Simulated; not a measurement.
# SiH3Cl (triplet): one geometry, many settings, part 2 of 2

Gaussian basis; the settings change from run to run. The steps go on from the part before.

## (6) CCSDT(Q)/STO-3G

File in.yaml:

```yaml
crystal:
  periodic: [false, false, false]
  atoms:
    - {symbol: Si, position_ang: [-1.072479, -0.007685, 0.003080]}
    - {symbol: Cl, position_ang: [0.981221, 0.007031, -0.002818]}
    - {symbol: H, position_ang: [-1.553167, 1.392849, 0.006592]}
    - {symbol: H, position_ang: [-1.534582, -0.714857, 1.219196]}
    - {symbol: H, position_ang: [-1.541592, -0.711165, -1.212494]}
basis:
  gaussian: {orbitals: STO-3G, fitting: {mean_field: def2-universal-jkfit}}
magnetization: {spin_polarized: true, initial_magnetization: 2}
hamiltonian: {xc: {name: B3LYP}}
correlation: {method: ccsdt_q, electrons: outside_noble_gas}
output: {forces: true}
```

Started as:

```bash
dft run in.yaml --threads 1 --pin off --events-out ev --progress --plain --max-ram 2393MiB
```

Log:

```text
Functional definition: B3LYP
  name "B3LYP"
  cite "Stephens, Devlin, Chabalowski & Frisch, J. Phys. Chem. 98, 11623 (1994) doi:10.1021/j100096a001"
  cite "Becke, Phys. Rev. A 38, 3098 (1988) doi:10.1103/PhysRevA.38.3098"
  cite "Lee, Yang & Parr, Phys. Rev. B 37, 785 (1988) doi:10.1103/PhysRevB.37.785"
  cite "Vosko, Wilk & Nusair, Can. J. Phys. 58, 1200 (1980) doi:10.1139/p80-159"
  parameter a0 = 0.2
  parameter ax = 0.72
  parameter ac = 0.81
  exchange = (1 - a0 - ax)*slater_x + ax*b88_x + a0*exact_x
  correlation = (1 - ac)*vwn_rpa_c + ac*lyp_c
310 factors; integrals over basis functions are off by at most 9.1e-3 eV
mean field evaluation 1: about -20211.5342 eV, gradient 1.0e1 eV
mean field evaluation 2: about -20211.5339 eV, gradient 1.0e1 eV
mean field evaluation 4: about -20213.2409 eV, gradient 1.9e0 eV
mean field evaluation 8: about -20213.2898 eV, gradient 7.5e-2 eV
mean field evaluation 16: about -20213.2900 eV, gradient 6.5e-6 eV
mean field evaluation 32: about -20213.2885 eV, gradient 2.7e-1 eV
mean field evaluation 64: about -20213.2886 eV, gradient 1.4e-2 eV
mean field -20213.28996805 eV, -742.8247052658 hartree, gradient 4.1e-9 eV, S^2 2.000867; 7 other end points of the search recorded, 0 dependent functions left out
10 core orbitals not correlated: weight in the atoms' cores, before any rotation towards them, 0.999 or more for the frozen orbitals, at most 0.000 for the correlated occupied ones
reference -20179.91309513 eV, -741.5981278095 hartree; 8, 6 occupied and 3, 5 virtual orbitals, 310 factors
second order -1.17508506 eV of doubles, -0.21128918 eV of singles
cycle   1  -1.80762236 eV  change   -4.8e-1 eV  update   8.6e-2
cycle   2  -2.15651912 eV  change   -3.5e-1 eV  update   4.2e-2
cycle   3  -2.17370462 eV  change   -1.7e-2 eV  update   1.1e-2
cycle   4  -2.18417123 eV  change   -1.0e-2 eV  update   5.3e-3
cycle   5  -2.17759847 eV  change    6.6e-3 eV  update   2.7e-3
cycle   6  -2.17447004 eV  change    3.1e-3 eV  update   1.5e-3
cycle   7  -2.17741383 eV  change   -2.9e-3 eV  update   1.0e-3
cycle   8  -2.17748192 eV  change   -6.8e-5 eV  update   7.1e-4
cycle   9  -2.17688121 eV  change    6.0e-4 eV  update   3.7e-4
cycle  10  -2.17741373 eV  change   -5.3e-4 eV  update   1.7e-4
cycle  11  -2.17737389 eV  change    4.0e-5 eV  update   7.6e-5
cycle  12  -2.17739936 eV  change   -2.5e-5 eV  update   4.4e-5
cycle  13  -2.17740073 eV  change   -1.4e-6 eV  update   2.7e-5
cycle  14  -2.17739664 eV  change    4.1e-6 eV  update   2.0e-5
cycle  15  -2.17739539 eV  change    1.2e-6 eV  update   1.3e-5
cycle  16  -2.17739500 eV  change    3.9e-7 eV  update   5.7e-6
cycle  17  -2.17739538 eV  change   -3.7e-7 eV  update   3.1e-6
cycle  18  -2.17739440 eV  change    9.8e-7 eV  update   1.7e-6
cycle  19  -2.17739433 eV  change    6.6e-8 eV  update   9.4e-7
cycle  20  -2.17739432 eV  change    1.5e-8 eV  update   6.4e-7
cycle  21  -2.17739438 eV  change   -6.8e-8 eV  update   4.5e-7
cycle  22  -2.17739423 eV  change    1.5e-7 eV  update   2.9e-7
cycle  23  -2.17739416 eV  change    7.4e-8 eV  update   1.8e-7
cycle  24  -2.17739419 eV  change   -3.4e-8 eV  update   1.1e-7
cycle  25  -2.17739423 eV  change   -3.8e-8 eV  update   6.4e-8
cycle  26  -2.17739422 eV  change    8.8e-9 eV  update   4.0e-8
cycle  27  -2.17739422 eV  change    2.1e-9 eV  update   2.9e-8
cycle  28  -2.17739422 eV  change    2.9e-9 eV  update   2.3e-8
cycle  29  -2.17739421 eV  change    4.7e-9 eV  update   2.0e-8
cycle  30  -2.17739421 eV  change    2.5e-9 eV  update   1.7e-8
cycle  31  -2.17739421 eV  change    2.1e-9 eV  update   1.7e-8
cycle   1  -2.17739419 eV  update   6.7e-8
cycle   2  -2.17739418 eV  change    1.2e-8 eV  update   3.2e-8
cycle   3  -2.17739417 eV  change    5.5e-9 eV  update   1.7e-8
cycle   4  -2.17739417 eV  change   9.0e-10 eV  update   1.3e-8
cycle   5  -2.17739417 eV  change   -1.5e-9 eV  update   1.2e-8
cycle   6  -2.17739417 eV  change   -3.4e-9 eV  update   1.1e-8
cycle   7  -2.17739418 eV  change   -1.4e-9 eV  update   1.1e-8
cycle   8  -2.17739417 eV  change   6.9e-10 eV  update   1.1e-8
cycle   9  -2.17739417 eV  change   5.5e-10 eV  update   1.1e-8
cycle  10  -2.17739417 eV  change   5.2e-11 eV  update   1.1e-8
cycle  11  -2.17739417 eV  change  -1.1e-11 eV  update   1.1e-8
cycle  12  -2.17739417 eV  change   7.3e-12 eV  update   1.1e-8
cycle  13  -2.17739417 eV  change  -5.7e-10 eV  update   1.1e-8
cycle  14  -2.17739418 eV  change  -7.5e-10 eV  update   1.1e-8
cycle  15  -2.17739418 eV  change   8.6e-11 eV  update   1.1e-8
cycle  16  -2.17739417 eV  change    3.3e-9 eV  update   1.0e-8
cycle  17  -2.17739417 eV  change    2.5e-9 eV  update   9.3e-9
cycle  18  -2.17739417 eV  change   -2.7e-9 eV  update   8.1e-9
cycle  19  -2.17739418 eV  change   -3.4e-9 eV  update   6.8e-9
cycle  20  -2.17739418 eV  change  -4.9e-10 eV  update   5.5e-9
cycle  21  -2.17739417 eV  change    2.0e-9 eV  update   3.8e-9
perturbative correction -0.00022871 eV, -0.0000084048 hartree
WARN: these amplitudes may be one of several solutions (largest doubles amplitude 0.06, level shift 0.89 eV)
the calculation of the forces begins
WARN: the results are in doubt because the forces break the atoms' symmetry
Total energy: -20182.09071801 eV, -741.6781539743 hartree
Atom 0 at    -1.072479    -0.007685     0.003080 Å, force   -12.187975     0.129710    -0.339541 eV/Å
Atom 1 at     0.981221     0.007031    -0.002818 Å, force    14.442388     0.090016    -0.018227 eV/Å
Atom 2 at    -1.553167     1.392849     0.006592 Å, force    -0.715349    -0.639505     0.047320 eV/Å
Atom 3 at    -1.534582    -0.714857     1.219196 Å, force    -0.818699     0.148718    -0.264452 eV/Å
Atom 4 at    -1.541592    -0.711165    -1.212494 Å, force    -0.720365     0.271060     0.574900 eV/Å
Dipole moment:     0.291737    -0.010893     0.021566 e Å
In doubt: the forces break the atoms' symmetry
```

Wall time 24 s (1 thread of Arm Neoverse V1, shared host); peak memory 0.27 GiB.

From the report: ⟨S²⟩ of the determinant 2.001 (pure triplet: 2.00); correlation -2.1776 eV; T1 0.051; largest double amplitude 0.06. The orbitals are Kohn-Sham ones, so correlation energy and T1 don't compare with those on Hartree-Fock orbitals. Mind the lines of doubt at the end of the log.

## (7) NEVPT2(4,9)/6-31G

File in.yaml:

```yaml
crystal:
  periodic: [false, false, false]
  atoms:
    - {symbol: Si, position_ang: [-1.072479, -0.007685, 0.003080]}
    - {symbol: Cl, position_ang: [0.981221, 0.007031, -0.002818]}
    - {symbol: H, position_ang: [-1.553167, 1.392849, 0.006592]}
    - {symbol: H, position_ang: [-1.534582, -0.714857, 1.219196]}
    - {symbol: H, position_ang: [-1.541592, -0.711165, -1.212494]}
basis:
  gaussian: {orbitals: 6-31G}
magnetization: {spin_polarized: false, initial_magnetization: 2}
correlation: {method: sc_nevpt2, electrons: valence, active_space: {window: {electrons: 4, orbitals: 9}, states: [{multiplicity: 3, weights: [0.5, 1, 1, 1]}], root: 2}}
accuracy: high
output: {forces: true}
```

The command is unchanged.

Log, cut to the lines that bear on the results:

```text
Functional definition: HF
  name "HF"
  cite "Fock, Z. Phys. 61, 126 (1930) doi:10.1007/BF01340294"
  parent pbe
[...]
721 factors; integrals over basis functions are off by at most 3.7e-9 eV
[...]
mean field -20403.94796099 eV, -749.8312572738 hartree, gradient 1.5e-8 eV, S^2 2.000000; 17 other end points of the search recorded, 0 dependent functions left out
reference -20403.94796099 eV, -749.8312572738 hartree; 18, 16 occupied and 14, 16 virtual orbitals, 721 factors
state -20404.13793553 eV, -749.8382387092 hartree
state -20404.13643410 eV, -749.8381835326 hartree
state -20401.47003951 eV, -749.7401953390 hartree
state -20401.31128482 eV, -749.7343612118 hartree
state -20404.13793553 eV, -749.8382387092 hartree; corrected -20406.32695749 eV, -749.9186837825 hartree
state -20404.13643410 eV, -749.8381835326 hartree; corrected -20406.33183237 eV, -749.9188629311 hartree
state -20401.47003951 eV, -749.7401953390 hartree; corrected -20403.68621222 eV, -749.8216381838 hartree
state -20401.31128482 eV, -749.7343612118 hartree; corrected -20403.50328684 eV, -749.8149158000 hartree
an earlier search ended where averaged states of different weights were degenerate, so these states were given the mean of their weights and the orbitals were optimised with it; in the result, neighbours among these states lie up to 1.5e-3 eV apart
[...]
Total energy: -20403.68621222 eV, -749.8216381838 hartree
Atom 0 at    -1.072479    -0.007685     0.003080 Å, force    -3.545493     1.198149     0.012040 eV/Å
Atom 1 at     0.981221     0.007031    -0.002818 Å, force     4.435671    -0.060111    -0.012878 eV/Å
Atom 2 at    -1.553167     1.392849     0.006592 Å, force    -0.141842     0.794958     0.001616 eV/Å
Atom 3 at    -1.534582    -0.714857     1.219196 Å, force    -0.370784    -0.968281     1.173385 eV/Å
Atom 4 at    -1.541592    -0.711165    -1.212494 Å, force    -0.377552    -0.964716    -1.174163 eV/Å
Dipole moment:     0.527127    -0.061164    -0.001612 e Å
```

Wall time 41 s (1 thread of Arm Neoverse V1, shared host).

From the report: 648 determinants; active occupations (of the averaged states) 1.53, 1.47, 0.43, 0.30, 0.27, 0.00, 0.00, 0.00, 0.00.

## (8) The runs in one table

 † marks a result that the program doubts.

| level | correlated | functions | energy (eV) | time |
| --- | --- | --- | --- | --- |
| CASSCF(2,7)/def2-SVP |  | 51 | -20399.9925 | 3.2 s |
| CASCI(10,6)/6-31G |  | 32 | -20403.9760 | 2.3 s |
| NEVPT2(4,4)/cc-pVDZ (mean of several states) | outside noble gas | 51 | -20412.2383 | 3.5 s |
| MRCISD+Q(relaxed)(4,8)/6-31G (lowest root of an average) | outside noble gas | 32 | -20407.2026 | 27 s |
| CCSDT(Q)/STO-3G (on B3LYP orbitals) † | outside noble gas | 21 | -20182.0907 | 24 s |
| NEVPT2(4,9)/6-31G (excited root 2 of an average) | valence | 32 | -20403.6862 | 41 s |

## (9) Outcome

This closing draws on all 2 parts.

| quantity | value |
| --- | --- |
| runs | 6 |
| quickest | CASCI(10,6)/6-31G, 2.3 s |
| slowest | NEVPT2(4,9)/6-31G (excited root 2 of an average), 41 s |

**Reading.** Total energies in different bases, with other cores or another treatment of relativity can't be set against each other. NEVPT2(4,9)/6-31G (excited root 2 of an average) took 17 times as long as CASCI(10,6)/6-31G; the jobs differ in more than the method.
